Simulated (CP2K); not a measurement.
# PBE0/TZV2P-MOLOPT-PBE0-GTH (core potential) run of C2H3F (SMILES C=CF)

Aim: the vertical ionisation energy of C2H3F at PBE0/TZV2P-MOLOPT-PBE0-GTH (core potential), from 2 runs. 

The calculation is run with CP2K 2026.2.

**Measured values to compare with.**

NIST CCCBDB quotes, for the gas: dipole moment 1.43 D.

How close the calculation comes is told below.

**1. The structure to begin with**

The species is C2H3F (6 atoms), meant as a singlet with charge 0. As SMILES, `C=CF`. The coordinates come from a PBE0-D4/def2-TZVP relaxation.

Bond lengths: C1–C2 1.316 Å, C2–F3 1.336 Å, C1–H4 1.082 Å, C1–H5 1.081 Å, C2–H6 1.084 Å. Angles: C1–C2–F3 122.3°, C1–C2–H6 125.7°, F3–C2–H6 112.0°, C2–C1–H4 121.6°, C2–C1–H5 119.2°, H4–C1–H5 119.2°.

**2. A single-point energy at PBE0/TZV2P-MOLOPT-PBE0-GTH (core potential)**

The input, mol.inp:

```
&GLOBAL
   PROJECT_NAME mol
   RUN_TYPE ENERGY
   PRINT_LEVEL MEDIUM
&END GLOBAL
&FORCE_EVAL
   METHOD QS
   &DFT
      BASIS_SET_FILE_NAME BASIS_MOLOPT_UZH
      BASIS_SET_FILE_NAME BASIS_ADMM_UZH
      POTENTIAL_FILE_NAME POTENTIAL_UZH
      CHARGE 0
      MULTIPLICITY 1
      &QS
         METHOD GPW
         EPS_DEFAULT 1.0E-10
      &END QS
      &MGRID
         CUTOFF 400
         REL_CUTOFF 50
         NGRIDS 4
      &END MGRID
      &POISSON
         PERIODIC NONE
         POISSON_SOLVER MULTIPOLE
      &END POISSON
      &SCF
         SCF_GUESS ATOMIC
         EPS_SCF 1.0E-06
         MAX_SCF 80
         ADDED_MOS 5
         &DIAGONALIZATION
            ALGORITHM STANDARD
         &END DIAGONALIZATION
         &MIXING
            METHOD DIRECT_P_MIXING
            ALPHA 0.4
         &END MIXING
      &END SCF
      &XC
         &XC_FUNCTIONAL
            &PBE
               SCALE_X 0.75
               SCALE_C 1.0
            &END PBE
         &END XC_FUNCTIONAL
         &HF
            FRACTION 0.25
            &SCREENING
               EPS_SCHWARZ 1.0E-09
               SCREEN_ON_INITIAL_P F
            &END SCREENING
            &INTERACTION_POTENTIAL
               POTENTIAL_TYPE COULOMB
            &END INTERACTION_POTENTIAL
            &MEMORY
               MAX_MEMORY 1050
            &END MEMORY
         &END HF
      &END XC
      &AUXILIARY_DENSITY_MATRIX_METHOD
         ADMM_TYPE ADMMS
         EXCH_CORRECTION_FUNC PBEX
      &END AUXILIARY_DENSITY_MATRIX_METHOD
      &PRINT
         &MOMENTS
            PERIODIC F
            REFERENCE COM
            MAX_MOMENT 1
         &END MOMENTS
         &MO ON
            ENERGIES T
            OCCUPATION_NUMBERS T
            NDIGITS 6
            &EACH
               QS_SCF 0
            &END EACH
            ADD_LAST NUMERIC
         &END MO
         &HIRSHFELD OFF
         &END HIRSHFELD
      &END PRINT
   &END DFT
   &SUBSYS
      &CELL
         ABC [angstrom] 9.1 9.2 8.6
         PERIODIC NONE
      &END CELL
      &COORD
         C      4.012700     4.745550     3.867750
         C      5.038900     4.652850     4.687150
         F      5.515100     3.476750     5.106050
         H      3.505000     3.865850     3.493950
         H      3.668700     5.723250     3.560850
         H      5.595000     5.486550     5.101250
      &END COORD
      &KIND C
         BASIS_SET ORB TZV2P-MOLOPT-PBE0-GTH-q4
         BASIS_SET AUX_FIT admm-tzp-q4
         POTENTIAL GTH-PBE0-q4
      &END KIND
      &KIND F
         BASIS_SET ORB TZV2P-MOLOPT-PBE0-GTH-q7
         BASIS_SET AUX_FIT admm-tzp-q7
         POTENTIAL GTH-PBE0-q7
      &END KIND
      &KIND H
         BASIS_SET ORB TZV2P-MOLOPT-PBE0-GTH-q1
         BASIS_SET AUX_FIT admm-tzp-q1
         POTENTIAL GTH-PBE0-q1
      &END KIND
   &END SUBSYS
&END FORCE_EVAL
```

Started as:

```
$ OMP_NUM_THREADS=1 cp2k.psmp -i mol.inp > mol.out 2>&1
```

What it wrote:

```text
CP2K| version string:                                       CP2K version 2026.2
[...]
 GLOBAL| Method name                                                        CP2K
[...]
 GLOBAL| Run type                                                         ENERGY
[...]
 DFT| Spin restricted Kohn-Sham (RKS) calculation                            RKS
 DFT| Multiplicity                                                             1
[...]
 DFT| Charge                                                                   0
[...]
 FUNCTIONAL| PBE:
 QS| Method:                                                                 GPW
[...]
 QS| Density cutoff [a.u.]:                                                200.0
[...]
 QS| Relative density cutoff [a.u.]:                                        25.0
[...]
                             - Atoms:                                          6
[...]
                             - Spherical basis functions:                    129
[...]
 Number of electrons:                                                         18
[...]
     1 P_Mix/Diag. 0.40E+00    2.2     1.38061638       -34.9799255562 -3.50E+01
[...]
    15 DIIS/Diag.  0.14E-05    1.6     0.00000065       -37.3288520335 -1.69E-11
  *** SCF run converged in    15 steps ***
[...]
  Overlap energy of the core charge distribution:               0.00000279196660
  Self energy of the core charge distribution:                -96.35397272798207
  Core Hamiltonian energy:                                     27.93416382631852
  Hartree energy:                                              40.24473510853469
  Exchange-correlation energy:                                 -7.04283235602843
  Hartree-Fock Exchange energy:                                -2.11094867629766
  Total energy:                                               -37.32885203348835
[...]
                     Mulliken Population Analysis
 #  Atom  Element  Kind  Atomic population                           Net charge
       1     C        1          4.133045                             -0.133045
       2     C        1          3.824838                              0.175162
       3     F        2          7.242862                             -0.242862
       4     H        3          0.929585                              0.070415
       5     H        3          0.929970                              0.070030
       6     H        3          0.939698                              0.060302
 # Total charge                             18.000000                 -0.000000
[...]
  Dipole moment [Debye]
    X= -0.4206289E+00 Y=  0.1240566E+01 Z= -0.3768026E+00  Total=      1.3630525
 ENERGY| Total FORCE_EVAL ( QS ) energy [hartree]            -37.328852033488346
[...]
```

Wall time 25 s (1 thread of Arm Neoverse V2, shared host); peak memory 0.79 GiB.

**3. The doublet cation**

The input, calc.inp:

```
&GLOBAL
    PROJECT calc
    RUN_TYPE ENERGY
    PRINT_LEVEL MEDIUM
&END GLOBAL

&FORCE_EVAL
    METHOD QS
    &DFT
        BASIS_SET_FILE_NAME BASIS_MOLOPT_UZH
        BASIS_SET_FILE_NAME BASIS_ADMM_UZH
        POTENTIAL_FILE_NAME POTENTIAL_UZH
        CHARGE 1
        MULTIPLICITY 2
        UKS T
        &QS
            METHOD GPW
            EPS_DEFAULT 1.0E-10
        &END QS
        &MGRID
            CUTOFF 400
            REL_CUTOFF 50
            NGRIDS 4
        &END MGRID
        &POISSON
            PERIODIC NONE
            POISSON_SOLVER MULTIPOLE
        &END POISSON
        &SCF
            SCF_GUESS ATOMIC
            EPS_SCF 1.0E-06
            MAX_SCF 30
            &OT
                MINIMIZER DIIS
                PRECONDITIONER FULL_ALL
            &END OT
            &OUTER_SCF
                EPS_SCF 1.0E-06
                MAX_SCF 5
            &END OUTER_SCF
        &END SCF
        &XC
            &XC_FUNCTIONAL
                &PBE
                    SCALE_X 0.75
                    SCALE_C 1.0
                &END PBE
            &END XC_FUNCTIONAL
            &HF
                FRACTION 0.25
                &SCREENING
                    EPS_SCHWARZ 1.0E-09
                &END SCREENING
                &MEMORY
                    MAX_MEMORY 1050
                &END MEMORY
            &END HF
        &END XC
        &AUXILIARY_DENSITY_MATRIX_METHOD
            ADMM_TYPE ADMMS
            EXCH_CORRECTION_FUNC PBEX
        &END AUXILIARY_DENSITY_MATRIX_METHOD
        &PRINT
            &MOMENTS
                PERIODIC F
                REFERENCE COM
                MAX_MOMENT 1
            &END MOMENTS
            &MO_CUBES
                NLUMO 1
                NHOMO -1
                WRITE_CUBE F
            &END MO_CUBES
            &HIRSHFELD OFF
            &END HIRSHFELD
        &END PRINT
    &END DFT
    &SUBSYS
        &CELL
            ABC 9.1 9.2 8.6
            PERIODIC NONE
        &END CELL
        &COORD
            C      4.012700     4.745550     3.867750
            C      5.038900     4.652850     4.687150
            F      5.515100     3.476750     5.106050
            H      3.505000     3.865850     3.493950
            H      3.668700     5.723250     3.560850
            H      5.595000     5.486550     5.101250
        &END COORD
        &KIND C
            BASIS_SET ORB TZV2P-MOLOPT-PBE0-GTH-q4
            BASIS_SET AUX_FIT admm-tzp-q4
            POTENTIAL GTH-PBE0-q4
        &END KIND
        &KIND F
            BASIS_SET ORB TZV2P-MOLOPT-PBE0-GTH-q7
            BASIS_SET AUX_FIT admm-tzp-q7
            POTENTIAL GTH-PBE0-q7
        &END KIND
        &KIND H
            BASIS_SET ORB TZV2P-MOLOPT-PBE0-GTH-q1
            BASIS_SET AUX_FIT admm-tzp-q1
            POTENTIAL GTH-PBE0-q1
        &END KIND
    &END SUBSYS
&END FORCE_EVAL
```

Started as:

```
$ OMP_NUM_THREADS=1 cp2k.psmp -i calc.inp > calc.out 2>&1
```

What it wrote (excerpt; [...] marks lines left out):

```text
CP2K| version string:                                       CP2K version 2026.2
[...]
 GLOBAL| Method name                                                        CP2K
[...]
 GLOBAL| Run type                                                         ENERGY
[...]
 DFT| Spin unrestricted (spin-polarized) Kohn-Sham calculation               UKS
 DFT| Multiplicity                                                             2
[...]
 DFT| Charge                                                                   1
[...]
 FUNCTIONAL| PBE:
 QS| Method:                                                                 GPW
[...]
 QS| Density cutoff [a.u.]:                                                200.0
[...]
 QS| Relative density cutoff [a.u.]:                                        25.0
[...]
                             - Atoms:                                          6
[...]
                             - Spherical basis functions:                    129
[...]
 Number of electrons:                                                          9
[...]
     1 OT DIIS     0.15E+00    4.7     0.10556341       -34.2845025524 -3.43E+01
[...]
     3 OT DIIS     0.15E+00    3.9     0.00000040       -36.9497043156 -1.54E-09
  *** SCF run converged in     3 steps ***
[...]
  Overlap energy of the core charge distribution:               0.00000279196660
  Self energy of the core charge distribution:                -96.35397272798207
  Core Hamiltonian energy:                                     27.53193040306354
  Hartree energy:                                              40.70314302890097
  Exchange-correlation energy:                                 -6.79014073245653
  Hartree-Fock Exchange energy:                                -2.04066707909621
  Total energy:                                               -36.94970431560370
[...]
                     Mulliken Population Analysis
 #  Atom  Element  Kind  Atomic population (alpha,beta) Net charge  Spin moment
       1     C        1         2.203834     1.626074     0.170092     0.577760
       2     C        1         1.968877     1.646026     0.385097     0.322851
       3     F        2         3.588886     3.463320    -0.052205     0.125566
[...]
  Dipole moment [Debye]
    X= -0.2065021E+01 Y=  0.3048721E+01 Z= -0.1747196E+01  Total=      4.0757454
[...]
 HOMO - LUMO gap [eV] :    5.723727
 ENERGY| Total FORCE_EVAL ( QS ) energy [hartree]            -36.949704315603697
[...]
```

Run time: 2.2 min. Hardware: 1 thread of Arm Neoverse V2, shared host; peak memory 1 GiB.

**4. Summary of results**

Level: PBE0/TZV2P-MOLOPT-PBE0-GTH (core potential).

| quantity | value |
| --- | --- |
| singlet C2H3F: total energy | -37.32885 Eh |
| singlet C2H3F: dipole moment | 1.36 D |
| singlet C2H3F: HOMO energy | -7.75 eV |
| singlet C2H3F: LUMO energy | 0.28 eV |
| singlet C2H3F: HOMO–LUMO gap | 8.03 eV |
| doublet cation: total energy | -36.94970 Eh |
| doublet cation: HOMO energy (highest over α and β) | -17.32 eV |
| doublet cation: LUMO energy (lowest over α and β) | -12.85 eV |
| doublet cation: ⟨S²⟩ | 0.753 |
| vertical ionisation energy (to the doublet cation) | 10.317 eV |

What this shows: Removing an electron at fixed nuclei costs 10.32 eV (238 kcal/mol). −ε(HOMO) before ionisation, 7.75 eV, is 2.56 eV below this ionisation energy. At PBE0/TZV2P-MOLOPT-PBE0-GTH: Experiment gives 1.43 D for the dipole moment (NIST CCCBDB), so the computed value is 0.07 D (5 %) too low.
